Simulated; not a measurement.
# SiPH (singlet): correlated methods under varied settings at distance Si1–P2 = 3.051 Å, part 2 of 2

Gaussian basis; the settings change from run to run. Earlier steps stand in the parts before.

### Step 9. CCSD(T)/STO-3G

The input, in.yaml:

```yaml
crystal:
  periodic: [false, false, false]
  atoms:
    - {symbol: Si, position_ang: [0.000000, 0.000000, 0.522667]}
    - {symbol: P, position_ang: [0.000000, 0.000000, -2.528333]}
    - {symbol: H, position_ang: [0.000000, 0.000000, 2.005667]}
basis:
  gaussian: {orbitals: STO-3G}
magnetization: {spin_polarized: true, initial_magnetization: 0}
hamiltonian: {xc: {name: PBE0}}
correlation: {method: ccsd_t, electrons: all}
accuracy: high
```

On the command line:

```bash
$ dft run in.yaml --threads 1 --pin off --events-out ev --progress --plain --max-ram 2393MiB
```

Log:

```text
Functional definition: PBE0
  name "PBE0"
  cite "Adamo & Barone, J. Chem. Phys. 110, 6158 (1999) doi:10.1063/1.478522"
  cite "Perdew, Burke & Ernzerhof, Phys. Rev. Lett. 77, 3865 (1996) doi:10.1103/PhysRevLett.77.3865"
  parent pbe
  parameter a = 0.25
  parameter kappa = 0.804
  parameter beta = 0.06672455060314922
  exchange = (1 - a)*pbe_x(kappa = kappa, mu = beta*pi^2/3) + a*exact_x
  correlation = pbe_c(beta = beta)
298 factors; integrals over basis functions are off by at most 5.7e-9 eV
mean field evaluation 1: about -16959.2394 eV, gradient 2.1e1 eV
mean field evaluation 2: about -16959.2302 eV, gradient 2.1e1 eV
mean field evaluation 4: about -16955.2247 eV, gradient 2.6e1 eV
mean field evaluation 8: about -16968.7525 eV, gradient 7.6e-1 eV
mean field evaluation 16: about -16970.4211 eV, gradient 1.3e-1 eV
mean field evaluation 32: about -16970.4214 eV, gradient 3.3e-3 eV
mean field evaluation 64: about -16970.3007 eV, gradient 4.1e-1 eV
mean field evaluation 96: about -16970.6984 eV, gradient 2.7e-3 eV
mean field evaluation 128: about -16937.0923 eV, gradient 2.4e1 eV
mean field evaluation 160: about -16970.6611 eV, gradient 9.6e-1 eV
mean field evaluation 192: about -16970.6982 eV, gradient 3.6e-2 eV
mean field -16970.69835793 eV, -623.6616615013 hartree, gradient 4.6e-8 eV, S^2 1.934627; 19 other end points of the search recorded, 0 dependent functions left out
reference -16948.54424390 eV, -622.8475128274 hartree; 15, 15 occupied and 4, 4 virtual orbitals, 298 factors
second order -0.79956063 eV of doubles, -0.25385604 eV of singles
cycle   1  -1.30717521 eV  change   -2.5e-1 eV  update   7.3e-2
cycle   2  -1.50828635 eV  change   -2.0e-1 eV  update   5.5e-2
cycle   3  -1.61511090 eV  change   -1.1e-1 eV  update   4.8e-2
cycle   4  -1.67083083 eV  change   -5.6e-2 eV  update   4.7e-2
cycle   5  -1.66507334 eV  change    5.8e-3 eV  update   4.7e-2
cycle   6  -1.57781702 eV  change    8.7e-2 eV  update   4.7e-2
cycle   7  -1.63004142 eV  change   -5.2e-2 eV  update   4.6e-2
cycle   8  -1.82087156 eV  change   -1.9e-1 eV  update   4.7e-2
cycle   9  -1.10093525 eV  change    7.2e-1 eV  update   4.8e-2
cycle  10  -1.05355034 eV  change    4.7e-2 eV  update   3.2e-2
cycle  11  -0.94739944 eV  change    1.1e-1 eV  update   3.0e-2
cycle  12  -1.21691753 eV  change   -2.7e-1 eV  update   2.8e-2
cycle  13  -1.70582232 eV  change   -4.9e-1 eV  update   3.6e-2
cycle  14  -1.63508570 eV  change    7.1e-2 eV  update   4.5e-2
cycle  15  -1.29637469 eV  change    3.4e-1 eV  update   4.2e-2
cycle  16  -1.05995855 eV  change    2.4e-1 eV  update   3.3e-2
cycle  17  -0.91482074 eV  change    1.5e-1 eV  update   3.3e-2
cycle  18  -1.14796802 eV  change   -2.3e-1 eV  update   3.4e-2
cycle  19  -1.42349939 eV  change   -2.8e-1 eV  update   3.5e-2
cycle  20  -1.41009148 eV  change    1.3e-2 eV  update   4.2e-2
cycle  21  -1.35089547 eV  change    5.9e-2 eV  update   4.0e-2
cycle  22  -1.24905482 eV  change    1.0e-1 eV  update   3.8e-2
cycle  23  -1.29159502 eV  change   -4.3e-2 eV  update   3.6e-2
cycle  24  -1.32507639 eV  change   -3.3e-2 eV  update   3.5e-2
cycle  25  -1.21865370 eV  change    1.1e-1 eV  update   6.8e-2
cycle  26  -1.22610744 eV  change   -7.5e-3 eV  update   4.9e-2
cycle  27  -1.63087661 eV  change   -4.0e-1 eV  update   3.2e-2
cycle  28  -1.06292317 eV  change    5.7e-1 eV  update   1.3e-1
cycle  29  -1.15866373 eV  change   -9.6e-2 eV  update   6.5e-2
cycle  30  -1.25238176 eV  change   -9.4e-2 eV  update   1.1e-1
cycle  31  -1.76620486 eV  change   -5.1e-1 eV  update   5.6e-2
cycle  32  -1.50554407 eV  change    2.6e-1 eV  update   1.4e-1
cycle  33  -1.34168730 eV  change    1.6e-1 eV  update   7.0e-2
cycle  34  -1.33307665 eV  change    8.6e-3 eV  update   7.2e-2
cycle  35  -1.09396766 eV  change    2.4e-1 eV  update   7.6e-2
cycle  36  -1.05236652 eV  change    4.2e-2 eV  update   3.2e-2
cycle  37  -1.01467548 eV  change    3.8e-2 eV  update   3.7e-2
cycle  38  -0.98848894 eV  change    2.6e-2 eV  update   4.1e-2
cycle  39  -1.02544044 eV  change   -3.7e-2 eV  update   4.3e-2
cycle  40  -1.05797015 eV  change   -3.3e-2 eV  update   4.2e-2
cycle  41  -1.18583522 eV  change   -1.3e-1 eV  update   4.1e-2
cycle  42  -1.07629345 eV  change    1.1e-1 eV  update   3.2e-2
cycle  43  -1.04647568 eV  change    3.0e-2 eV  update   4.3e-2
cycle  44  -0.93867453 eV  change    1.1e-1 eV  update   5.5e-2
cycle  45  -1.09929740 eV  change   -1.6e-1 eV  update   6.5e-2
cycle  46  -0.98779780 eV  change    1.1e-1 eV  update   4.7e-2
cycle  47  -1.06613857 eV  change   -7.8e-2 eV  update   4.1e-2
cycle  48  -0.97286242 eV  change    9.3e-2 eV  update   3.5e-2
cycle  49  -0.99658882 eV  change   -2.4e-2 eV  update   4.5e-2
cycle  50  -0.97999574 eV  change    1.7e-2 eV  update   4.4e-2
cycle  51  -1.25675701 eV  change   -2.8e-1 eV  update   4.3e-2
cycle  52  -1.29015155 eV  change   -3.3e-2 eV  update   2.5e-2
cycle  53  -1.31990959 eV  change   -3.0e-2 eV  update   2.5e-2
cycle  54  -1.30420825 eV  change    1.6e-2 eV  update   2.1e-2
cycle  55  -1.31329222 eV  change   -9.1e-3 eV  update   2.2e-2
cycle  56  -1.31272325 eV  change    5.7e-4 eV  update   2.2e-2
cycle  57  -1.34482323 eV  change   -3.2e-2 eV  update   2.1e-2
cycle  58  -1.27063609 eV  change    7.4e-2 eV  update   1.9e-2
cycle  59  -1.19515934 eV  change    7.5e-2 eV  update   3.0e-2
cycle  60  -1.51456210 eV  change   -3.2e-1 eV  update   4.1e-2
cycle  61  -1.27962347 eV  change    2.3e-1 eV  update   1.9e-2
cycle  62  -1.32232399 eV  change   -4.3e-2 eV  update   2.7e-2
cycle  63  -1.21178653 eV  change    1.1e-1 eV  update   2.5e-2
cycle  64  -1.20240964 eV  change    9.4e-3 eV  update   3.8e-2
cycle  65  -1.21134618 eV  change   -8.9e-3 eV  update   3.9e-2
cycle  66  -1.19349434 eV  change    1.8e-2 eV  update   3.9e-2
cycle  67  -1.23000205 eV  change   -3.7e-2 eV  update   3.8e-2
cycle  68  -1.52627100 eV  change   -3.0e-1 eV  update   3.4e-2
cycle  69  -1.43250164 eV  change    9.4e-2 eV  update   1.6e-2
cycle  70  -1.52711260 eV  change   -9.5e-2 eV  update   9.5e-3
cycle  71  -1.48590359 eV  change    4.1e-2 eV  update   1.0e-2
cycle  72  -1.47024649 eV  change    1.6e-2 eV  update   4.0e-3
cycle  73  -1.50935001 eV  change   -3.9e-2 eV  update   4.3e-3
cycle  74  -1.51207667 eV  change   -2.7e-3 eV  update   7.3e-3
cycle  75  -1.50290260 eV  change    9.2e-3 eV  update   7.5e-3
cycle  76  -1.49162509 eV  change    1.1e-2 eV  update   5.6e-3
cycle  77  -1.48800761 eV  change    3.6e-3 eV  update   4.1e-3
cycle  78  -1.48421743 eV  change    3.8e-3 eV  update   3.6e-3
cycle  79  -1.48390896 eV  change    3.1e-4 eV  update   3.4e-3
cycle  80  -1.48369226 eV  change    2.2e-4 eV  update   3.4e-3
cycle  81  -1.48431258 eV  change   -6.2e-4 eV  update   3.4e-3
cycle  82  -1.48548112 eV  change   -1.2e-3 eV  update   3.3e-3
cycle  83  -1.48607196 eV  change   -5.9e-4 eV  update   3.2e-3
cycle  84  -1.48426551 eV  change    1.8e-3 eV  update   3.1e-3
cycle  85  -1.48330505 eV  change    9.6e-4 eV  update   2.9e-3
cycle  86  -1.48075121 eV  change    2.6e-3 eV  update   2.7e-3
cycle  87  -1.48007669 eV  change    6.7e-4 eV  update   2.5e-3
cycle  88  -1.47914578 eV  change    9.3e-4 eV  update   2.4e-3
cycle  89  -1.48043794 eV  change   -1.3e-3 eV  update   2.3e-3
cycle  90  -1.47868935 eV  change    1.7e-3 eV  update   2.4e-3
cycle  91  -1.47731302 eV  change    1.4e-3 eV  update   2.2e-3
cycle  92  -1.47605180 eV  change    1.3e-3 eV  update   2.1e-3
cycle  93  -1.47799166 eV  change   -1.9e-3 eV  update   2.0e-3
cycle  94  -1.47643307 eV  change    1.6e-3 eV  update   2.0e-3
cycle  95  -1.47972375 eV  change   -3.3e-3 eV  update   1.7e-3
cycle  96  -1.48226213 eV  change   -2.5e-3 eV  update   1.5e-3
cycle  97  -1.48466743 eV  change   -2.4e-3 eV  update   1.3e-3
cycle  98  -1.48626576 eV  change   -1.6e-3 eV  update   1.1e-3
cycle  99  -1.48733927 eV  change   -1.1e-3 eV  update   1.0e-3
cycle 100  -1.48801553 eV  change   -6.8e-4 eV  update   9.4e-4
cycle 101  -1.48788771 eV  change    1.3e-4 eV  update   8.8e-4
cycle 102  -1.48804401 eV  change   -1.6e-4 eV  update   7.0e-4
cycle 103  -1.48724739 eV  change    8.0e-4 eV  update   5.4e-4
cycle 104  -1.48723273 eV  change    1.5e-5 eV  update   4.0e-4
cycle 105  -1.48701911 eV  change    2.1e-4 eV  update   2.9e-4
cycle 106  -1.48679214 eV  change    2.3e-4 eV  update   2.1e-4
cycle 107  -1.48669275 eV  change    9.9e-5 eV  update   1.9e-4
cycle 108  -1.48666841 eV  change    2.4e-5 eV  update   1.9e-4
cycle 109  -1.48667046 eV  change   -2.1e-6 eV  update   1.8e-4
cycle 110  -1.48665666 eV  change    1.4e-5 eV  update   1.7e-4
cycle 111  -1.48673186 eV  change   -7.5e-5 eV  update   1.6e-4
cycle 112  -1.48692338 eV  change   -1.9e-4 eV  update   1.4e-4
cycle 113  -1.48709858 eV  change   -1.8e-4 eV  update   1.1e-4
cycle 114  -1.48721265 eV  change   -1.1e-4 eV  update   8.6e-5
cycle 115  -1.48721098 eV  change    1.7e-6 eV  update   7.3e-5
cycle 116  -1.48718554 eV  change    2.5e-5 eV  update   7.0e-5
cycle 117  -1.48717031 eV  change    1.5e-5 eV  update   7.0e-5
cycle 118  -1.48718187 eV  change   -1.2e-5 eV  update   7.0e-5
cycle 119  -1.48721335 eV  change   -3.1e-5 eV  update   7.0e-5
cycle 120  -1.48721618 eV  change   -2.8e-6 eV  update   6.9e-5
cycle 121  -1.48721945 eV  change   -3.3e-6 eV  update   6.9e-5
cycle 122  -1.48720165 eV  change    1.8e-5 eV  update   6.9e-5
cycle 123  -1.48723341 eV  change   -3.2e-5 eV  update   7.0e-5
cycle 124  -1.48724166 eV  change   -8.3e-6 eV  update   6.8e-5
cycle 125  -1.48724850 eV  change   -6.8e-6 eV  update   6.7e-5
cycle 126  -1.48724903 eV  change   -5.3e-7 eV  update   6.6e-5
cycle 127  -1.48724351 eV  change    5.5e-6 eV  update   6.4e-5
cycle 128  -1.48724238 eV  change    1.1e-6 eV  update   5.4e-5
cycle 129  -1.48723811 eV  change    4.3e-6 eV  update   4.2e-5
cycle 130  -1.48726037 eV  change   -2.2e-5 eV  update   3.6e-5
cycle 131  -1.48728980 eV  change   -2.9e-5 eV  update   2.4e-5
cycle 132  -1.48730640 eV  change   -1.7e-5 eV  update   1.7e-5
cycle 133  -1.48732491 eV  change   -1.9e-5 eV  update   1.4e-5
cycle 134  -1.48732632 eV  change   -1.4e-6 eV  update   9.0e-6
cycle 135  -1.48732421 eV  change    2.1e-6 eV  update   7.3e-6
cycle 136  -1.48731928 eV  change    4.9e-6 eV  update   6.3e-6
cycle 137  -1.48731425 eV  change    5.0e-6 eV  update   5.2e-6
cycle 138  -1.48731248 eV  change    1.8e-6 eV  update   4.0e-6
cycle 139  -1.48731057 eV  change    1.9e-6 eV  update   3.1e-6
cycle 140  -1.48730972 eV  change    8.6e-7 eV  update   2.4e-6
cycle 141  -1.48730895 eV  change    7.6e-7 eV  update   1.8e-6
cycle 142  -1.48730821 eV  change    7.4e-7 eV  update   1.3e-6
cycle 143  -1.48730770 eV  change    5.1e-7 eV  update   1.1e-6
cycle 144  -1.48730733 eV  change    3.7e-7 eV  update   1.0e-6
cycle 145  -1.48730740 eV  change   -7.3e-8 eV  update   1.0e-6
cycle 146  -1.48730751 eV  change   -1.1e-7 eV  update   1.0e-6
cycle 147  -1.48730745 eV  change    6.1e-8 eV  update   1.0e-6
cycle 148  -1.48730757 eV  change   -1.2e-7 eV  update   1.0e-6
cycle 149  -1.48730754 eV  change    3.1e-8 eV  update   9.9e-7
cycle 150  -1.48730748 eV  change    6.0e-8 eV  update   9.8e-7
cycle 151  -1.48730750 eV  change   -1.1e-8 eV  update   9.7e-7
cycle 152  -1.48730800 eV  change   -5.0e-7 eV  update   9.2e-7
cycle 153  -1.48730869 eV  change   -6.9e-7 eV  update   8.4e-7
cycle 154  -1.48730951 eV  change   -8.2e-7 eV  update   7.4e-7
cycle 155  -1.48731038 eV  change   -8.7e-7 eV  update   5.7e-7
cycle 156  -1.48731077 eV  change   -3.9e-7 eV  update   3.6e-7
cycle 157  -1.48731092 eV  change   -1.5e-7 eV  update   2.7e-7
cycle 158  -1.48731101 eV  change   -9.3e-8 eV  update   2.2e-7
cycle 159  -1.48731100 eV  change    1.3e-8 eV  update   1.8e-7
cycle 160  -1.48731106 eV  change   -6.7e-8 eV  update   1.4e-7
cycle 161  -1.48731124 eV  change   -1.8e-7 eV  update   1.1e-7
cycle 162  -1.48731140 eV  change   -1.6e-7 eV  update   7.9e-8
cycle 163  -1.48731150 eV  change   -9.4e-8 eV  update   7.2e-8
cycle 164  -1.48731152 eV  change   -2.1e-8 eV  update   7.1e-8
cycle 165  -1.48731153 eV  change   -1.0e-8 eV  update   7.1e-8
cycle 166  -1.48731151 eV  change    1.3e-8 eV  update   7.1e-8
cycle 167  -1.48731152 eV  change   -1.7e-9 eV  update   7.0e-8
cycle 168  -1.48731151 eV  change    7.7e-9 eV  update   7.1e-8
cycle 169  -1.48731152 eV  change   -1.3e-8 eV  update   7.1e-8
cycle 170  -1.48731156 eV  change   -3.9e-8 eV  update   6.7e-8
cycle 171  -1.48731159 eV  change   -3.1e-8 eV  update   5.9e-8
cycle 172  -1.48731163 eV  change   -4.2e-8 eV  update   5.0e-8
cycle 173  -1.48731166 eV  change   -2.6e-8 eV  update   4.7e-8
cycle 174  -1.48731164 eV  change    1.4e-8 eV  update   4.1e-8
cycle 175  -1.48731163 eV  change    1.7e-8 eV  update   3.4e-8
cycle 176  -1.48731158 eV  change    4.9e-8 eV  update   2.9e-8
cycle 177  -1.48731153 eV  change    5.0e-8 eV  update   2.2e-8
cycle 178  -1.48731148 eV  change    4.4e-8 eV  update   1.5e-8
cycle 179  -1.48731148 eV  change    2.9e-9 eV  update   6.4e-9
cycle 180  -1.48731148 eV  change  -7.4e-10 eV  update   4.1e-9
cycle 181  -1.48731148 eV  change    1.5e-9 eV  update   2.9e-9
cycle 182  -1.48731148 eV  change  -1.3e-10 eV  update   2.3e-9
perturbative correction -0.66947162 eV, -0.0246026282 hartree
WARN: the results are in doubt because among natural orbitals full CI differs from the method by +0.140 eV
Total energy: -16950.70102700 eV, -622.9267731443 hartree
In doubt: among natural orbitals full CI differs from the method by +0.140 eV
```

Wall time 9.5 s (1 thread of Arm Neoverse V2, shared host).

From the report: ⟨S²⟩ of the determinant 1.935 (pure singlet: 0.00); correlation -2.1568 eV; T1 0.248; largest double amplitude 1.14. The determinant is far from a pure spin state, so its energy mixes those of several spin states (harmless only where they are near-degenerate, as at dissociation). The orbitals are Kohn-Sham ones, so correlation energy and T1 don't compare with those on Hartree-Fock orbitals. The program marks this result as in doubt; its last lines say why.

### Step 10. MRCISD+Q(relaxed)(2,8)/6-31G

The input, in.yaml:

```yaml
crystal:
  periodic: [false, false, false]
  atoms:
    - {symbol: Si, position_ang: [0.000000, 0.000000, 0.522667]}
    - {symbol: P, position_ang: [0.000000, 0.000000, -2.528333]}
    - {symbol: H, position_ang: [0.000000, 0.000000, 2.005667]}
basis:
  gaussian: {orbitals: 6-31G}
correlation: {method: fic_mrcisd_q_relaxed, electrons: outside_noble_gas, active_space: {window: {electrons: 2, orbitals: 8}}}
scf: {lower_state_search: off}
```

Same command.

Log:

```text
Functional definition: HF
  name "HF"
  cite "Fock, Z. Phys. 61, 126 (1930) doi:10.1007/BF01340294"
  parent pbe
  exchange = exact_x
  correlation = 0
these checks for a lower state are left out or cut short: stability, starts, cluster_reference, orbital_swaps, neighbouring_geometries, increment
312 factors; integrals over basis functions are off by at most 1.9e-4 eV
mean field evaluation 1: about -17136.3767 eV, gradient 2.8e1 eV
mean field evaluation 2: about -17136.3781 eV, gradient 2.8e1 eV
mean field evaluation 4: about -17140.9486 eV, gradient 6.2e0 eV
mean field evaluation 8: about -17141.2510 eV, gradient 2.7e-1 eV
mean field evaluation 16: about -17141.2515 eV, gradient 8.8e-6 eV
mean field -17141.34258973 eV, -629.9327213531 hartree, gradient 2.2e-6 eV, S^2 0.000000; 0 other end points of the search recorded, 0 dependent functions left out
reference -17141.34258973 eV, -629.9327213531 hartree; 15, 15 occupied and 13, 13 virtual orbitals, 312 factors
state -17143.37615847 eV, -630.0074536259 hartree
contracted CI cycle   1: correlation 0.00000000 eV, 0.0000000000 hartree, residual 8.54e0 eV
contracted CI cycle   2: correlation -2.05359421 eV, -0.0754681951 hartree, residual 2.14e0 eV
contracted CI cycle   3: correlation -2.23899170 eV, -0.0822814275 hartree, residual 1.21e0 eV
contracted CI cycle   4: correlation -2.30570747 eV, -0.0847331867 hartree, residual 8.68e-1 eV
contracted CI cycle   5: correlation -2.36404632 eV, -0.0868770999 hartree, residual 8.03e-1 eV
contracted CI cycle   6: correlation -2.40757030 eV, -0.0884765767 hartree, residual 5.45e-1 eV
contracted CI cycle   7: correlation -2.42014638 eV, -0.0889387391 hartree, residual 2.62e-1 eV
contracted CI cycle   8: correlation -2.42288637 eV, -0.0890394319 hartree, residual 1.30e-1 eV
contracted CI cycle   9: correlation -2.42363541 eV, -0.0890669585 hartree, residual 7.17e-2 eV
contracted CI cycle  10: correlation -2.42386018 eV, -0.0890752187 hartree, residual 4.35e-2 eV
contracted CI cycle  11: correlation -2.42394451 eV, -0.0890783176 hartree, residual 2.86e-2 eV
contracted CI cycle  12: correlation -2.42398994 eV, -0.0890799871 hartree, residual 1.82e-2 eV
contracted CI cycle  13: correlation -2.42400591 eV, -0.0890805742 hartree, residual 1.06e-2 eV
contracted CI cycle  14: correlation -2.42401115 eV, -0.0890807667 hartree, residual 6.13e-3 eV
contracted CI cycle  15: correlation -2.42401332 eV, -0.0890808463 hartree, residual 3.96e-3 eV
contracted CI cycle  16: correlation -2.42401411 eV, -0.0890808755 hartree, residual 2.42e-3 eV
contracted CI cycle  17: correlation -2.42401435 eV, -0.0890808844 hartree, residual 1.56e-3 eV
contracted CI cycle  18: correlation -2.42401446 eV, -0.0890808882 hartree, residual 9.11e-4 eV
contracted CI cycle  19: correlation -2.42401449 eV, -0.0890808896 hartree, residual 4.59e-4 eV
contracted CI cycle  20: correlation -2.42401450 eV, -0.0890808900 hartree, residual 2.61e-4 eV
contracted CI cycle  21: correlation -2.42401451 eV, -0.0890808901 hartree, residual 1.30e-4 eV
state -17143.37615847 eV, -630.0074536259 hartree; corrected -17146.41301945 eV, -630.1190562085 hartree
WARN: 4 active orbitals are nearly empty or full. The corrections depend on them more than the energy does, and are more stable in an active space without them
Total energy: -17146.41301945 eV, -630.1190562085 hartree
Checks for a lower state left out: stability, starts, cluster_reference, orbital_swaps, neighbouring_geometries, increment
```

Run time: 5 s. Hardware: 1 thread of Arm Neoverse V2, shared host.

From the report: 34 determinants; active occupations 1.36, 0.63, 0.00, 0.00, 0.00, 0.00, 0.00, 0.00. The report marks this result as in doubt.

### Step 11. All runs side by side

Where basis and cores are those of an earlier FCI/6-31G run (-17146.8836 eV), and the state is the same kind, the miss against it is given. † marks a result that the program doubts.

| level | correlated | functions | energy (eV) | from FCI (meV) | time |
| --- | --- | --- | --- | --- | --- |
| NEVPT2(4,4)/6-31G † | outside noble gas | 28 | -17145.4111 | 1472.5 | 2.5 s |
| CCSDT(Q) on RHF/6-31G † | outside noble gas | 28 | -17147.3364 | -452.8 | 1.5 s |
| CISD/6-31G | outside noble gas | 28 | -17145.2242 | 1659.4 | 0.75 s |
| CASSCF(8,6)/6-31G* |  | 40 | -17144.3306 |  | 3.5 s |
| CASSCF(2,2)/6-31G |  | 28 | -17143.3719 | 3511.7 | 0.9 s |
| CISDT/6-31G | outside noble gas | 28 | -17145.6604 | 1223.2 | 1.1 s |
| CISDT/6-31G | outside noble gas | 28 | -17145.6605 | 1223.1 | 1.5 s |
| CCSD(T)/STO-3G (on PBE0 orbitals) † | all | 19 | -16950.7010 |  | 9.5 s |
| MRCISD+Q(relaxed)(2,8)/6-31G † | outside noble gas | 28 | -17146.4130 | 470.6 | 5 s |

### Step 12. Results

The summary covers parts 1 to 2.

```
quantity                                       value
    runs                                           9
quickest                          CISD/6-31G, 0.75 s
 slowest  CCSD(T)/STO-3G (on PBE0 orbitals) †, 9.5 s
```

In words: Total energies in different bases, with other cores or another treatment of relativity can't be set against each other. CCSD(T)/STO-3G (on PBE0 orbitals) † took 13 times as long as CISD/6-31G; the jobs differ in more than the method. Among the correlated runs with a miss given, it spans -453 to +1659 meV. Hartree-Fock, CASSCF and CASCI lack dynamic correlation by design.
